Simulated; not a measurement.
**MgS2 (triplet): correlated methods under varied settings**

What do other methods and options give for MgS2 (triplet) at this geometry, and how long do they take?

Program: an electronic-structure code, Gaussian basis. Level of theory: the settings change from run to run. These are calculated values, not measurements.

34 further runs of the same task are left out: 10 for a known fault of the program, 17 that didn't finish, 7 set aside as unsound or not needed.

## Step 1: What is computed

The geometry is a PBE0/def2-TZVP stationary point (not a proven minimum) of the parent state, kept for this charge and spin.

3 atoms, charge 0, spin multiplicity 3.

Atoms are counted from 1 here; the program's logs count them from 0.

Bond lengths: Mg1–S2 2.272 Å, Mg1–S3 2.272 Å. Angles: S2–Mg1–S3 180.0°.

## Step 2: CCSDT on ROHF/STO-3G

The input, in.yaml:

```yaml
crystal:
  periodic: [false, false, false]
  atoms:
    - {symbol: Mg, position_ang: [0.000000, 0.000000, 0.000000]}
    - {symbol: S, position_ang: [0.000000, 0.000000, -2.272493]}
    - {symbol: S, position_ang: [0.000000, 0.000000, 2.272493]}
basis:
  gaussian: {orbitals: STO-3G, fitting: {mean_field: def2-universal-jkfit}}
magnetization: {spin_polarized: false, initial_magnetization: 2}
correlation: {method: ccsdt, electrons: outside_noble_gas}
```

Started as:

```sh
$ dft run in.yaml --threads 1 --pin off --events-out ev --progress --plain --max-ram 2393MiB
```

Output, shortened:

```text
Functional definition: HF
  name "HF"
  cite "Fock, Z. Phys. 61, 126 (1930) doi:10.1007/BF01340294"
  parent pbe
[...]
368 factors; integrals over basis functions are off by at most 8.7e-3 eV
[...]
mean field -26761.88014516 eV, -983.4809554807 hartree, gradient 4.6e-6 eV, S^2 2.000000; 17 other end points of the search recorded, 0 dependent functions left out
[...]
determinant -26761.88014516 eV, -983.4809554807 hartree, with singles and doubles -26762.83896415 eV, -983.5161914289 hartree
determinant -26761.86921069 eV, -983.4805536465 hartree, with singles and doubles -26762.81878206 eV, -983.5154497507 hartree
determinant -26759.58048418 eV, -983.3964444985 hartree, with singles and doubles -26760.53861768 eV, -983.4316552550 hartree
determinant -26757.72982873 eV, -983.3284341650 hartree, with singles and doubles -26761.87054248 eV, -983.4806025889 hartree
determinant -26757.30819663 eV, -983.3129394711 hartree, with singles and doubles -26761.46573044 eV, -983.4657260208 hartree
determinant -26757.04038110 eV, -983.3030974319 hartree, with singles and doubles -26760.54048953 eV, -983.4317240442 hartree
determinant -26756.97611000 eV, -983.3007355125 hartree, with singles and doubles -26757.73715029 eV, -983.3287032274 hartree
determinant -26761.88014516 eV, -983.4809554807 hartree, with singles and doubles -26762.84113061 eV, -983.5162710446 hartree
determinant -26761.86921069 eV, -983.4805536465 hartree, with singles and doubles -26762.81957013 eV, -983.5154787116 hartree
15 core orbitals not correlated: weight in the atoms' cores, before any rotation towards them, 0.999 or more for the frozen orbitals, at most 0.000 for the correlated occupied ones
reference -26761.88014516 eV, -983.4809554807 hartree; 8, 6 occupied and 4, 6 virtual orbitals, 368 factors
second order -0.68459534 eV of doubles, -0.01462390 eV of singles
cycle   1  -0.83364189 eV  change   -1.3e-1 eV  update   5.8e-2
[...]
cycle  28  -1.01321594 eV  change    1.9e-7 eV  update   7.0e-7
WARN: these amplitudes may be one of several solutions (largest doubles amplitude 0.56, level shift 0.00 eV)
Total energy: -26762.89336110 eV, -983.5181904798 hartree
```

Wall time 3 s (1 thread of Arm Neoverse V2, shared host).

From the report: correlation -1.0132 eV; T1 0.021; largest double amplitude 0.56. The report flags that the cluster equations may have other roots.

## Step 3: HF/def2-mTZVP

The input, in.yaml:

```yaml
crystal:
  periodic: [false, false, false]
  atoms:
    - {symbol: Mg, position_ang: [0.000000, 0.000000, 0.000000]}
    - {symbol: S, position_ang: [0.000000, 0.000000, -2.272493]}
    - {symbol: S, position_ang: [0.000000, 0.000000, 2.272493]}
basis:
  gaussian: {orbitals: def2-mTZVP}
magnetization: {spin_polarized: true, initial_magnetization: 2}
hamiltonian: {xc: hf}
output: {orbitals: {seedname: orbitals}}
```

The command is unchanged.

Output, shortened:

```text
Functional definition: HF
  name "HF"
  cite "Fock, Z. Phys. 61, 126 (1930) doi:10.1007/BF01340294"
  parent pbe
[...]
530 factors; integrals over basis functions are off by at most 3.1e-4 eV
[...]
mean field -27067.59277074 eV, -994.7156872513 hartree, gradient 6.4e-6 eV, S^2 2.014020; 8 other end points of the search recorded, 0 dependent functions left out
reference -27067.59277074 eV, -994.7156872513 hartree; 23, 21 occupied and 35, 37 virtual orbitals, 530 factors
Total energy: -27067.59277074 eV, -994.7156872513 hartree
```

Wall time 2.8 s (1 thread of Arm Neoverse V2, shared host).

From the report: ⟨S²⟩ of the determinant 2.014 (pure triplet: 2.00).

## Step 4: NEVPT2(4,4)/cc-pVDZ

The input, in.yaml:

```yaml
crystal:
  periodic: [false, false, false]
  atoms:
    - {symbol: Mg, position_ang: [0.000000, 0.000000, 0.000000]}
    - {symbol: S, position_ang: [0.000000, 0.000000, -2.272493]}
    - {symbol: S, position_ang: [0.000000, 0.000000, 2.272493]}
basis:
  gaussian: {orbitals: cc-pVDZ, point_charges: [{charge: -1.00, position_ang: [2.934, 0.331, 0.316]}]}
magnetization: {spin_polarized: false, initial_magnetization: 2}
correlation: {method: sc_nevpt2, electrons: outside_noble_gas, active_space: {window: {electrons: 4, orbitals: 4}}}
```

Launched as before.

Output, shortened:

```text
Functional definition: HF
  name "HF"
  cite "Fock, Z. Phys. 61, 126 (1930) doi:10.1007/BF01340294"
  parent pbe
[...]
548 factors; integrals over basis functions are off by at most 5.7e-4 eV
[...]
mean field -27069.17327038 eV, -994.7737695419 hartree, gradient 4.4e-6 eV, S^2 2.000000; 17 other end points of the search recorded, 0 dependent functions left out
reference -27069.17327038 eV, -994.7737695419 hartree; 23, 21 occupied and 31, 33 virtual orbitals, 548 factors
state -27069.45266945 eV, -994.7840372684 hartree
state -27069.45266945 eV, -994.7840372684 hartree; corrected -27075.53672119 eV, -995.0076220459 hartree
state -27069.38303562 eV, -994.7814782721 hartree
state -27069.38303562 eV, -994.7814782721 hartree; corrected -27075.50404617 eV, -995.0064212609 hartree
state -27069.45266945 eV, -994.7840372684 hartree; corrected -27075.53672119 eV, -995.0076220459 hartree
state -27069.45181631 eV, -994.7840059158 hartree
state -27069.45181631 eV, -994.7840059158 hartree; corrected -27075.53899161 eV, -995.0077054824 hartree
state -27069.45181631 eV, -994.7840059158 hartree; corrected -27075.53899161 eV, -995.0077054824 hartree
WARN: the results are in doubt because another end's mean lies 0.001 eV lower, and its corrected mean 0.002 eV higher
Total energy: -27075.53899161 eV, -995.0077054824 hartree
In doubt: another end's mean lies 0.001 eV lower, and its corrected mean 0.002 eV higher
```

Run time: 13 s. Hardware: 1 thread of Arm Neoverse V2, shared host.

From the report: 36 determinants; active occupations 1.99, 1.00, 1.00, 0.01. The program marks this result as in doubt; its last lines say why.

## Step 5: MP2 on UHF/cc-pVDZ

The input, in.yaml:

```yaml
crystal:
  periodic: [false, false, false]
  atoms:
    - {symbol: Mg, position_ang: [0.000000, 0.000000, 0.000000]}
    - {symbol: S, position_ang: [0.000000, 0.000000, -2.272493]}
    - {symbol: S, position_ang: [0.000000, 0.000000, 2.272493]}
basis:
  gaussian: {orbitals: cc-pVDZ}
magnetization: {spin_polarized: true, initial_magnetization: 2}
correlation: {method: mp2, electrons: outside_noble_gas}
```

The command is unchanged.

Output, shortened:

```text
Functional definition: HF
  name "HF"
  cite "Fock, Z. Phys. 61, 126 (1930) doi:10.1007/BF01340294"
  parent pbe
[...]
548 factors; integrals over basis functions are off by at most 5.7e-4 eV
[...]
mean field -27067.98586771 eV, -994.7301332985 hartree, gradient 5.1e-6 eV, S^2 2.015023; 20 other end points of the search recorded, 0 dependent functions left out
15 core orbitals not correlated: weight in the atoms' cores, before any rotation towards them, 1.000 or more for the frozen orbitals, at most 0.000 for the correlated occupied ones
reference -27067.98586771 eV, -994.7301332985 hartree; 8, 6 occupied and 31, 33 virtual orbitals, 548 factors
second order -6.18228242 eV of doubles, -0.00000000 eV of singles
Total energy: -27074.16815012 eV, -994.9573279868 hartree
```

It took 4.7 s on 1 thread of Arm Neoverse V2, shared host.

From the report: ⟨S²⟩ of the determinant 2.015 (pure triplet: 2.00).

## Step 6: BCCD on UHF/cc-pVDZ

in.yaml: that of step 5 with these lines changed.

```diff
@@ -7,4 +7,5 @@
 basis:
-  gaussian: {orbitals: cc-pVDZ}
+  gaussian: {orbitals: cc-pVDZ, point_charges: [{charge: 0.50, position_ang: [3.054, 0.352, -0.943]}]}
 magnetization: {spin_polarized: true, initial_magnetization: 2}
-correlation: {method: mp2, electrons: outside_noble_gas}
+correlation: {method: bccd, electrons: outside_noble_gas}
+scf: {lower_state_search: off}
```

Same command.

Output, shortened:

```text
Functional definition: HF
  name "HF"
  cite "Fock, Z. Phys. 61, 126 (1930) doi:10.1007/BF01340294"
  parent pbe
[...]
548 factors; integrals over basis functions are off by at most 5.7e-4 eV
[...]
mean field -27067.86166538 eV, -994.7255689471 hartree, gradient 1.6e-6 eV, S^2 2.015244; 0 other end points of the search recorded, 0 dependent functions left out
15 core orbitals not correlated: weight in the atoms' cores, before any rotation towards them, 1.000 or more for the frozen orbitals, at most 0.000 for the correlated occupied ones
reference -27067.86166538 eV, -994.7255689471 hartree; 8, 6 occupied and 31, 33 virtual orbitals, 548 factors
second order -6.21381378 eV of doubles, -0.00000000 eV of singles
cycle   1  -6.95301176 eV  change   -7.4e-1 eV  update   6.5e-2
[...]
cycle  11  -7.17562341 eV  change   -1.1e-6 eV  update   1.2e-5
Total energy: -27075.03728878 eV, -994.9892682434 hartree
Checks for a lower state left out: stability, starts, cluster_reference, orbital_swaps, neighbouring_geometries, increment
```

Wall time 1.9 s (1 thread of Arm Neoverse V2, shared host).

From the report: ⟨S²⟩ of the determinant 2.015 (pure triplet: 2.00); correlation -7.1756 eV; largest double amplitude 0.03.

## Step 7: MRCISD+Q(relaxed)(2,3)/6-31G

The input, in.yaml:

```yaml
crystal:
  periodic: [false, false, false]
  atoms:
    - {symbol: Mg, position_ang: [0.000000, 0.000000, 0.000000]}
    - {symbol: S, position_ang: [0.000000, 0.000000, -2.272493]}
    - {symbol: S, position_ang: [0.000000, 0.000000, 2.272493]}
basis:
  gaussian: {orbitals: 6-31G}
magnetization: {spin_polarized: false, initial_magnetization: 2}
hamiltonian: {pseudopotentials: {relativity: scalar}}
correlation: {method: fic_mrcisd_q_relaxed, electrons: outside_noble_gas, active_space: {window: {electrons: 2, orbitals: 3}}}
```

Launched as before.

Output, shortened:

```text
Functional definition: HF
  name "HF"
  cite "Fock, Z. Phys. 61, 126 (1930) doi:10.1007/BF01340294"
  parent pbe
[...]
414 factors; integrals over basis functions are off by at most 8.2e-5 eV
[...]
mean field -27125.48550251 eV, -996.8432059028 hartree, gradient 2.0e-6 eV, S^2 2.000000; 22 other end points of the search recorded, 0 dependent functions left out
reference -27125.46314965 eV, -996.8423844505 hartree; 23, 21 occupied and 16, 18 virtual orbitals, 414 factors
state -27125.48550251 eV, -996.8432059028 hartree
contracted CI cycle   1: correlation 0.00000000 eV, 0.0000000000 hartree, residual 1.03e1 eV
contracted CI cycle   2: correlation -2.31317647 eV, -0.0850076674 hartree, residual 1.54e0 eV
contracted CI cycle   3: correlation -2.40319236 eV, -0.0883156905 hartree, residual 5.61e-1 eV
contracted CI cycle   4: correlation -2.41374106 eV, -0.0887033477 hartree, residual 1.57e-1 eV
contracted CI cycle   5: correlation -2.41484056 eV, -0.0887437538 hartree, residual 7.63e-2 eV
contracted CI cycle   6: correlation -2.41514280 eV, -0.0887548609 hartree, residual 4.12e-2 eV
contracted CI cycle   7: correlation -2.41522566 eV, -0.0887579058 hartree, residual 2.19e-2 eV
contracted CI cycle   8: correlation -2.41525202 eV, -0.0887588747 hartree, residual 1.59e-2 eV
contracted CI cycle   9: correlation -2.41526956 eV, -0.0887595192 hartree, residual 1.33e-2 eV
contracted CI cycle  10: correlation -2.41527780 eV, -0.0887598219 hartree, residual 7.90e-3 eV
contracted CI cycle  11: correlation -2.41528025 eV, -0.0887599122 hartree, residual 3.61e-3 eV
contracted CI cycle  12: correlation -2.41528071 eV, -0.0887599290 hartree, residual 1.45e-3 eV
state -27125.48550251 eV, -996.8432059028 hartree; corrected -27128.06723208 eV, -996.9380827144 hartree
WARN: 1 active orbitals are nearly empty or full. The corrections depend on them more than the energy does, and are more stable in an active space without them
Total energy: -27128.06723208 eV, -996.9380827144 hartree
Relativity: scalar
```

Run time: 7.5 s. Hardware: 1 thread of Arm Neoverse V2, shared host.

From the report: 5 determinants; active occupations 1.00, 1.00, 0.00. The report marks this result as in doubt.

## Step 8: CASSCF(6,5)/def2-SVP

The input, in.yaml:

```yaml
crystal:
  periodic: [false, false, false]
  atoms:
    - {symbol: Mg, position_ang: [0.000000, 0.000000, 0.000000]}
    - {symbol: S, position_ang: [0.000000, 0.000000, -2.272493]}
    - {symbol: S, position_ang: [0.000000, 0.000000, 2.272493]}
basis:
  gaussian: {orbitals: def2-SVP}
magnetization: {spin_polarized: false, initial_magnetization: 2}
correlation: {active_space: {window: {electrons: 6, orbitals: 5}}}
output: {forces: true}
```

Same command.

Output, shortened:

```text
Functional definition: HF
  name "HF"
  cite "Fock, Z. Phys. 61, 126 (1930) doi:10.1007/BF01340294"
  parent pbe
[...]
460 factors; integrals over basis functions are off by at most 3.1e-4 eV
[...]
mean field -27058.78771328 eV, -994.3921073581 hartree, gradient 1.4e-6 eV, S^2 2.000000; 21 other end points of the search recorded, 0 dependent functions left out
reference -27058.78771328 eV, -994.3921073581 hartree; 23, 21 occupied and 31, 33 virtual orbitals, 460 factors
state -27059.11257354 eV, -994.4040457524 hartree
[...]
WARN: the results are in doubt because the forces break the atoms' symmetry
Total energy: -27059.11257354 eV, -994.4040457524 hartree
Atom 0 at     0.000000     0.000000     0.000000 Å, force    -0.000000    -0.000000     0.049217 eV/Å
Atom 1 at     0.000000     0.000000    -2.272493 Å, force     0.000000     0.000000    -0.623190 eV/Å
Atom 2 at     0.000000     0.000000     2.272493 Å, force     0.000000     0.000000     0.573974 eV/Å
Dipole moment:     0.000000     0.000000    -0.011756 e Å
In doubt: the forces break the atoms' symmetry
```

Wall time 20 s (1 thread of Arm Neoverse V2, shared host).

From the report: 100 determinants; active occupations 2.00, 1.99, 1.00, 1.00, 0.01. The program marks this result as in doubt; its last lines say why.

## Step 9: CCSD(T)/cc-pVDZ

in.yaml: that of step 8 with these lines changed.

```diff
@@ -7,5 +7,6 @@
 basis:
-  gaussian: {orbitals: def2-SVP}
+  gaussian: {orbitals: cc-pVDZ}
 magnetization: {spin_polarized: false, initial_magnetization: 2}
-correlation: {active_space: {window: {electrons: 6, orbitals: 5}}}
+hamiltonian: {xc: {name: PBE0}}
+correlation: {method: ccsd_t, electrons: outside_noble_gas}
 output: {forces: true}
```

Launched as before.

Output, shortened:

```text
Functional definition: PBE0
  name "PBE0"
  cite "Adamo & Barone, J. Chem. Phys. 110, 6158 (1999) doi:10.1063/1.478522"
  cite "Perdew, Burke & Ernzerhof, Phys. Rev. Lett. 77, 3865 (1996) doi:10.1103/PhysRevLett.77.3865"
  parent pbe
[...]
548 factors; integrals over basis functions are off by at most 5.7e-4 eV
[...]
mean field -27104.69623132 eV, -996.0792142781 hartree, gradient 8.3e-7 eV, S^2 2.000000; 13 other end points of the search recorded, 0 dependent functions left out
[...]
15 core orbitals not correlated: weight in the atoms' cores, before any rotation towards them, 1.000 or more for the frozen orbitals, at most 0.000 for the correlated occupied ones
reference -27067.52620112 eV, -994.7132408629 hartree; 8, 6 occupied and 31, 33 virtual orbitals, 548 factors
second order -6.44578919 eV of doubles, -0.24819775 eV of singles
cycle   1  -7.29205600 eV  change   -6.0e-1 eV  update   6.1e-2
[...]
cycle  20  -7.49465760 eV  change    5.9e-9 eV  update   2.3e-8
perturbative correction -0.17176603 eV, -0.0063122852 hartree
[...]
the multipliers restart with 30 DIIS vectors
Total energy: -27075.19262475 eV, -994.9949767347 hartree
Atom 0 at     0.000000     0.000000     0.000000 Å, force    -0.000000     0.000000    -0.000000 eV/Å
Atom 1 at     0.000000     0.000000    -2.272493 Å, force     0.000000    -0.000000    -0.511066 eV/Å
Atom 2 at     0.000000     0.000000     2.272493 Å, force     0.000000    -0.000000     0.511067 eV/Å
Dipole moment:     0.000000     0.000000     0.000000 e Å
```

Wall time 43 s (1 thread of Arm Neoverse V2, shared host).

From the report: correlation -7.6664 eV; T1 0.016; largest double amplitude 0.02. The orbitals are Kohn-Sham ones, so correlation energy and T1 don't compare with those on Hartree-Fock orbitals.

## Step 10: CISD/pcseg-2

The input, in.yaml:

```yaml
crystal:
  periodic: [false, false, false]
  atoms:
    - {symbol: Mg, position_ang: [0.000000, 0.000000, 0.000000]}
    - {symbol: S, position_ang: [0.000000, 0.000000, -2.272493]}
    - {symbol: S, position_ang: [0.000000, 0.000000, 2.272493]}
basis:
  gaussian: {orbitals: pcseg-2}
magnetization: {spin_polarized: false, initial_magnetization: 2}
correlation: {active_space: {ras: {orbitals: [6, 2, 64], electrons: 14, max_holes: 2, max_particles: 2}, fixed_orbitals: true}}
scf: {lower_state_search: off}
```

Launched as before.

Output, shortened:

```text
Functional definition: HF
  name "HF"
  cite "Fock, Z. Phys. 61, 126 (1930) doi:10.1007/BF01340294"
  parent pbe
[...]
603 factors; integrals over basis functions are off by at most 1.4e-3 eV
[...]
mean field -27067.91526591 eV, -994.7275387303 hartree, gradient 6.8e-6 eV, S^2 2.000000; 0 other end points of the search recorded, 0 dependent functions left out
reference -27067.91526591 eV, -994.7275387303 hartree; 23, 21 occupied and 64, 66 virtual orbitals, 603 factors
state -27076.09013024 eV, -995.0279594533 hartree
Total energy: -27076.09013024 eV, -995.0279594533 hartree
Checks for a lower state left out: stability, starts, cluster_reference, orbital_swaps, neighbouring_geometries, increment
```

Wall time 24 s (1 thread of Arm Neoverse V2, shared host); peak memory 0.35 GiB.

From the report: 634,048 determinants.

## Step 11: All runs side by side

Where basis and cores are those of an earlier UCCSDT(Q)/cc-pVDZ run (-27075.3374 eV), and the state is the same kind, the miss against it is given. † marks a result that the program doubts.

```
                                          level         correlated  functions  energy (eV)  from UCCSDT(Q) (meV)   time
                         CCSDT on ROHF/STO-3G †  outside noble gas         27  -26762.8934                          3 s
                                  HF/def2-mTZVP                            58  -27067.5928                        2.8 s
  NEVPT2(4,4)/cc-pVDZ (beside a point charge) †  outside noble gas         54  -27075.5390                         13 s
                             MP2 on UHF/cc-pVDZ  outside noble gas         54  -27074.1682                1169.2  4.7 s
    BCCD on UHF/cc-pVDZ (beside a point charge)  outside noble gas         54  -27075.0373                        1.9 s
MRCISD+Q(relaxed)(2,3)/6-31G (relativity set) †  outside noble gas         39  -27128.0672                        7.5 s
                         CASSCF(6,5)/def2-SVP †                            54  -27059.1126                         20 s
             CCSD(T)/cc-pVDZ (on PBE0 orbitals)  outside noble gas         54  -27075.1926                 144.8   43 s
                                   CISD/pcseg-2  outside noble gas         87  -27076.0901                         24 s
```

## Step 12: Outcome

| quantity | value |
| --- | --- |
| runs | 9 |
| quickest | BCCD on UHF/cc-pVDZ (beside a point charge), 1.9 s |
| slowest | CCSD(T)/cc-pVDZ (on PBE0 orbitals), 43 s |

Total energies in different bases, with other cores or another treatment of relativity can't be set against each other. CCSD(T)/cc-pVDZ (on PBE0 orbitals) took 22 times as long as BCCD on UHF/cc-pVDZ (beside a point charge); the jobs differ in more than the method. Among the correlated runs with a miss given, it spans +145 to +1169 meV. Cores frozen from Kohn-Sham orbitals shift the total energy.
